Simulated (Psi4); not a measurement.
# BHLYP/aug-cc-pVDZ run of CH2ClF (chlorofluoromethane), part 2 of 2

Psi4 1.11. The steps go on from the part before.

## 3. The doublet cation: the energy at UBHLYP/aug-cc-pVDZ

File calc.inp:

```
memory 2200 MB

molecule {
  1 2
  F     -1.83388472     1.05922929     1.44847507
  C      0.15790551     0.16879034     0.10973640
  Cl    -0.79929746    -2.32982444    -1.88606006
  H      1.57249780    -0.57183113     1.40894200
  H      0.90275996     1.67367374    -1.08107452
  units bohr
  symmetry c1
  no_reorient
  no_com
}

set {
  basis aug-cc-pVDZ
  reference uks
  puream true
  e_convergence 1e-09
  d_convergence 1e-08
  scf_type pk
  dft_radial_points 99
  dft_spherical_points 590
  maxiter 100
}

energy("bhhlyp")
print_variables()
```

On the command line:

```sh
psi4 calc.inp calc.out -n 1
```

calc.out:

```text
Psi4 1.11 release

   => Loading Basis Set <=

    Name: AUG-CC-PVDZ
    Role: ORBITAL
    Keyword: BASIS

         ---------------------------------------------------------
                                   SCF
                              UKS Reference
                        1 Threads,   2098 MiB Core
         ---------------------------------------------------------

  ==> Geometry <==

    Molecular point group: c1
    Full point group: C1

    Geometry (in Bohr), charge = 1, multiplicity = 2:

       Center              X                  Y                   Z               Mass
    ------------   -----------------  -----------------  -----------------  -----------------
         F           -1.833884720000     1.059229290000     1.448475070000    18.998403162730
         C            0.157905510000     0.168790340000     0.109736400000    12.000000000000
         CL          -0.799297460000    -2.329824440000    -1.886060060000    34.968852682000
         H            1.572497800000    -0.571831130000     1.408942000000     1.007825032230
         H            0.902759960000     1.673673740000    -1.081074520000     1.007825032230

  Running in c1 symmetry.

  Rotational constants: A =      0.62100  B =      0.15801  C =      0.12914 [cm^-1]
  Rotational constants: A =  18617.02125  B =   4736.88392  C =   3871.54383 [MHz]
  Nuclear repulsion =  101.669889247299864

  Charge       = 1
  Multiplicity = 2
  Electrons    = 33
  Nalpha       = 17
  Nbeta        = 16

  ==> Algorithm <==

  SCF Algorithm Type is PK.
  DIIS enabled.
  MOM disabled.
  Fractional occupation disabled.
  Guess Type is SAD.
  Energy threshold   = 1.00e-09
  Density threshold  = 1.00e-08
  Integral threshold = 1.00e-12

  ==> Primary Basis <==

  Basis Set: AUG-CC-PVDZ
    Blend: AUG-CC-PVDZ
    Number of shells: 39
    Number of basis functions: 91
    Number of Cartesian functions: 97
    Spherical Harmonics?: true
    Max angular momentum: 2

  ==> DFT Potential <==

   => LibXC <=

    Version 7.1.2

   => Composite Functional: BHANDHLYP <=

    BHandHLYP Hyb-GGA Exchange-Correlation Functional

    Defined through Gaussian implementation.

    Deriv               =              1
    GGA                 =           TRUE
    Meta                =          FALSE

    Exchange Hybrid     =           TRUE
    MP2 Hybrid          =          FALSE

   => Exchange Functionals <=

    0.5000         Becke 88

   => Exact (HF) Exchange <=

    0.5000               HF

   => Correlation Functionals <=

    1.0000   Lee, Yang & Parr

   => LibXC Density Thresholds  <==

    XC_HYB_GGA_XC_BHANDHLYP:  1.00E-15

   => Molecular Quadrature <=

    Radial Scheme          =       TREUTLER
    Pruning Scheme         =           NONE
    Nuclear Scheme         =       TREUTLER

    Blocking Scheme        =         OCTREE
    BS radius alpha        =              1
    Pruning alpha          =              1
    Radial Points          =             99
    Spherical Points       =            590
    Total Points           =         282714
    Total Blocks           =           2113
    Max Points             =            256
    Max Functions          =             91
    Weights Tolerance      =       1.00E-15

  ==> Integral Setup <==

  Using in-core PK algorithm.
   Calculation information:
      Number of atoms:                   5
      Number of AO shells:              39
      Number of primitives:            117
      Number of atomic orbitals:        97
      Number of basis functions:        91

      Integral cutoff                 1.00e-12
      Number of threads:                 1

  Performing in-core PK
  Using 17526782 doubles for integral storage.
  We computed 304473 shell quartets total.
  Whereas there are 304590 unique shell quartets.

  ==> DiskJK: Disk-Based J/K Matrices <==

    J tasked:                  Yes
    K tasked:                  Yes
    wK tasked:                  No
    Memory [MiB]:              849
    Schwarz Cutoff:          1E-12

  Cached 100.0% of DFT collocation blocks in 0.707 [GiB].

  Minimum eigenvalue in the overlap matrix is 7.3106071913E-04.
  Reciprocal condition number of the overlap matrix is 9.1228796620E-05.
    Using symmetric orthogonalization.

  ==> Pre-Iterations <==

  SCF Guess: Superposition of Atomic Densities via on-the-fly atomic UHF (no occupation information).

   -------------------------
    Irrep   Nso     Nmo
   -------------------------
     A         91      91
   -------------------------
    Total      91      91
   -------------------------

  ==> Iterations <==

                        Total Energy        Delta E     RMS |[F,P]|

   @UKS iter SAD:  -598.97547149796287   -5.98975e+02   0.00000e+00
   @UKS iter   1:  -598.81514305051394    1.60328e-01   3.61552e-03 DIIS/ADIIS
   @UKS iter   2:  -598.77343691859733    4.17061e-02   5.08847e-03 DIIS/ADIIS
   @UKS iter   3:  -598.87049847712706   -9.70616e-02   6.20956e-04 DIIS/ADIIS
   @UKS iter   4:  -598.87204608700290   -1.54761e-03   3.29047e-04 DIIS/ADIIS
   @UKS iter   5:  -598.87274285090064   -6.96764e-04   1.37442e-04 DIIS/ADIIS
   @UKS iter   6:  -598.87302579730488   -2.82946e-04   7.99535e-05 DIIS
   @UKS iter   7:  -598.87317414101756   -1.48344e-04   2.51943e-05 DIIS
   @UKS iter   8:  -598.87319109728867   -1.69563e-05   5.70672e-06 DIIS
   @UKS iter   9:  -598.87319154719557   -4.49907e-07   2.29910e-06 DIIS
   @UKS iter  10:  -598.87319161062624   -6.34307e-08   5.76317e-07 DIIS
   @UKS iter  11:  -598.87319161428388   -3.65765e-09   1.31582e-07 DIIS
   @UKS iter  12:  -598.87319161445998   -1.76101e-10   4.84423e-08 DIIS
   @UKS iter  13:  -598.87319161448795   -2.79670e-11   2.04892e-08 DIIS
   @UKS iter  14:  -598.87319161449273   -4.77485e-12   4.64591e-09 DIIS
  Energy and wave function converged.

  ==> Post-Iterations <==

   Electrons on quadrature grid:
      Nalpha   =   16.9999999265 ; deviation = -7.351e-08
      Nbeta    =   15.9999999312 ; deviation = -6.881e-08
      Ntotal   =   32.9999998577 ; deviation = -1.423e-07

   @Spin Contamination Metric:   4.911500448E-03
   @S^2 Expected:                7.500000000E-01
   @S^2 Observed:                7.549115004E-01
   @S   Expected:                5.000000000E-01
   @S   Observed:                5.000000000E-01

    Orbital Energies [Eh]
    ---------------------

    Alpha Occupied:

       1A   -103.217263     2A    -25.590829     3A    -11.021583
       4A    -10.288696     5A     -7.949957     6A     -7.934299
       7A     -7.927232     8A     -1.642982     9A     -1.345156
      10A     -1.076831    11A     -0.894597    12A     -0.870780
      13A     -0.862997    14A     -0.783787    15A     -0.734524
      16A     -0.724653    17A     -0.703682

    Alpha Virtual:

      18A     -0.218009    19A     -0.160712    20A     -0.134343
      21A     -0.121041    22A     -0.102745    23A     -0.071296
      24A     -0.068011    25A     -0.056626    26A     -0.034892
      27A     -0.030249    28A     -0.014719    29A     -0.010960
      30A      0.002969    31A      0.014011    32A      0.037739
      33A      0.072828    34A      0.097470    35A      0.099457
      36A      0.113454    37A      0.148487    38A      0.153703
      39A      0.187026    40A      0.198920    41A      0.219147
      42A      0.246311    43A      0.254414    44A      0.298181
      45A      0.310172    46A      0.332184    47A      0.345864
      48A      0.361168    49A      0.410291    50A      0.436297
      51A      0.440063    52A      0.560881    53A      0.564238
      54A      0.599663    55A      0.621407    56A      0.636624
      57A      0.759645    58A      0.827275    59A      0.879643
      60A      0.907775    61A      0.916796    62A      0.930244
      63A      0.964922    64A      0.994415    65A      1.091382
      66A      1.121251    67A      1.221125    68A      1.234074
      69A      1.273899    70A      1.351726    71A      1.383483
      72A      1.423325    73A      1.443120    74A      1.472683
      75A      1.617000    76A      1.696334    77A      1.704091
      78A      1.752355    79A      1.791411    80A      1.947057
      81A      1.974083    82A      2.118856    83A      2.159438
      84A      2.343767    85A      2.363639    86A      3.035986
      87A      4.442760    88A      4.447198    89A      4.535873
      90A      4.543036    91A      4.556047

    Beta Occupied:

       1A   -103.208993     2A    -25.590210     3A    -11.021285
       4A    -10.280721     5A     -7.929648     6A     -7.922807
       7A     -7.919460     8A     -1.641221     9A     -1.293100
      10A     -1.055426    11A     -0.867581    12A     -0.866853
      13A     -0.854220    14A     -0.726041    15A     -0.709935
      16A     -0.709016

    Beta Virtual:

      17A     -0.485994    18A     -0.207696    19A     -0.159687
      20A     -0.133042    21A     -0.118643    22A     -0.101054
      23A     -0.069684    24A     -0.067325    25A     -0.048309
      26A     -0.028846    27A     -0.028211    28A     -0.009974
      29A     -0.009374    30A      0.006926    31A      0.030212
      32A      0.042005    33A      0.079891    34A      0.098807
      35A      0.117747    36A      0.127856    37A      0.151183
      38A      0.158917    39A      0.192245    40A      0.200784
      41A      0.220390    42A      0.255317    43A      0.257050
      44A      0.301850    45A      0.323068    46A      0.338135
      47A      0.348430    48A      0.365688    49A      0.414135
      50A      0.442553    51A      0.451877    52A      0.564697
      53A      0.573165    54A      0.602100    55A      0.626064
      56A      0.662586    57A      0.766430    58A      0.829372
      59A      0.893073    60A      0.934973    61A      0.949048
      62A      0.949946    63A      0.972090    64A      1.011768
      65A      1.092982    66A      1.129570    67A      1.221652
      68A      1.237194    69A      1.279189    70A      1.357169
      71A      1.389710    72A      1.425000    73A      1.445514
      74A      1.478395    75A      1.623877    76A      1.698574
      77A      1.708351    78A      1.759212    79A      1.794783
      80A      1.950511    81A      1.979992    82A      2.122990
      83A      2.164728    84A      2.351533    85A      2.371844
      86A      3.036643    87A      4.444086    88A      4.448671
      89A      4.537539    90A      4.543081    91A      4.556641

    Final Occupation by Irrep:
              A
    DOCC [    16 ]
    SOCC [     1 ]
    NA   [    17 ]
    NB   [    16 ]

  @UKS Final Energy:  -598.87319161449273

   => Energetics <=

    Nuclear Repulsion Energy =            101.6698892472998637
    One-Electron Energy =               -1018.5329552794688652
    Two-Electron Energy =                 340.8746269943401330
    DFT Exchange-Correlation Energy =     -22.8847525766639492
    Empirical Dispersion Energy =           0.0000000000000000
    VV10 Nonlocal Energy =                  0.0000000000000000
    Total Energy =                       -598.8731916144927254

  UHF NO Occupations:
  HONO-2 :   15  A 1.9993112
  HONO-1 :   16  A 1.9986073
  HONO-0 :   17  A 1.0000000
  LUNO+0 :   18  A 0.0013927
  LUNO+1 :   19  A 0.0006888
  LUNO+2 :   20  A 0.0002286
  LUNO+3 :   21  A 0.0000816

Computation Completed

Properties will be evaluated at   0.000000,   0.000000,   0.000000 [a0]

Properties computed using the SCF density matrix

 Multipole Moments:

 ------------------------------------------------------------------------------------
     Multipole            Electronic (a.u.)      Nuclear  (a.u.)        Total (a.u.)
 ------------------------------------------------------------------------------------

 L = 1.  Multiply by 2.5417464519 to convert [e a0] to [Debye]
 Dipole X            :         26.8647929          -26.6703285            0.1944644
 Dipole Y            :         26.7687355          -27.9593672           -1.1906317
 Dipole Z            :         16.9144337          -18.0404595           -1.1260258
 Magnitude           :                                                    1.6502589

 ------------------------------------------------------------------------------------

	total time  =         14 seconds =       0.23 minutes

  Variable Map:
  ----------------------------------------------------------------------------
  "CURRENT ENERGY"              =>    -598.873191614493
  "CURRENT REFERENCE ENERGY"    =>    -598.873191614493
  "DD SOLVATION ENERGY"         =>       0.000000000000
  "DFT FUNCTIONAL TOTAL ENERGY" =>    -598.873191614493
  "DFT TOTAL ENERGY"            =>    -598.873191614493
  "DFT VV10 ENERGY"             =>       0.000000000000
  "DFT XC ENERGY"               =>     -22.884752576664
  "GRID ELECTRONS ALPHA"        =>      16.999999926493
  "GRID ELECTRONS BETA"         =>      15.999999931186
  "GRID ELECTRONS TOTAL"        =>      32.999999857679
  "NUCLEAR REPULSION ENERGY"    =>     101.669889247300
  "ONE-ELECTRON ENERGY"         =>   -1018.532955279469
  "PCM POLARIZATION ENERGY"     =>       0.000000000000
  "PE ENERGY"                   =>       0.000000000000
  "SCF ITERATION ENERGY"        =>    -598.873191614493
  "SCF ITERATIONS"              =>      14.000000000000
  "SCF TOTAL ENERGY"            =>    -598.873191614493
  "TWO-ELECTRON ENERGY"         =>     340.874626994340
  "XC GRID RADIAL POINTS"       =>      99.000000000000
  "XC GRID SPHERICAL POINTS"    =>     590.000000000000
  "XC GRID TOTAL POINTS"        =>  282714.000000000000

  Array Variable Map:
  ----------------------------------------------------------------------------
  "CURRENT DIPOLE"              =>       0.194464402810 ... -1.126025774699 1 by 3
  "SCF DIPOLE"                  =>       0.194464402810 ... -1.126025774699 1 by 3
  "SCF TOTAL ENERGIES"          =>    -598.975471497963 ... -598.873191614493 1 by 15

    Psi4 run time: 0:00:13.86
```

Wall time 15 s (1 thread of Intel Xeon 6975P-C (Granite Rapids), shared host); peak memory 1.2 GiB.

## 4. Results

What follows sums up all 2 parts.

At BHLYP/aug-cc-pVDZ:

| quantity | value |
| --- | --- |
| singlet CH2ClF: total energy | -599.30376 Eh |
| singlet CH2ClF: dipole moment | 1.92 D |
| singlet CH2ClF: HOMO energy | -10.25 eV |
| singlet CH2ClF: LUMO energy | 0.15 eV |
| singlet CH2ClF: HOMO–LUMO gap | 10.40 eV |
| singlet CH2ClF: largest force on an atom | 0.417 eV/Å |
| doublet cation: total energy | -598.87319 Eh |
| doublet cation: HOMO energy (highest over α and β) | -19.15 eV |
| doublet cation: LUMO energy (lowest over α and β) | -13.22 eV |
| doublet cation: ⟨S²⟩ | 0.755 |
| vertical ionisation energy (to the doublet cation) | 11.716 eV |

In words: Removing an electron at fixed nuclei costs 11.72 eV (270 kcal/mol). The largest force (singlet CH2ClF) is 0.42 eV/Å: the shape isn't a stationary point for this species at this level. −ε(HOMO) before ionisation, 10.25 eV, is 1.47 eV below this ionisation energy. At BHLYP/aug-cc-pVDZ: Experiment gives 1.82 D for the dipole moment (NIST CCCBDB), so the computed value is 0.10 D (6 %) too high.
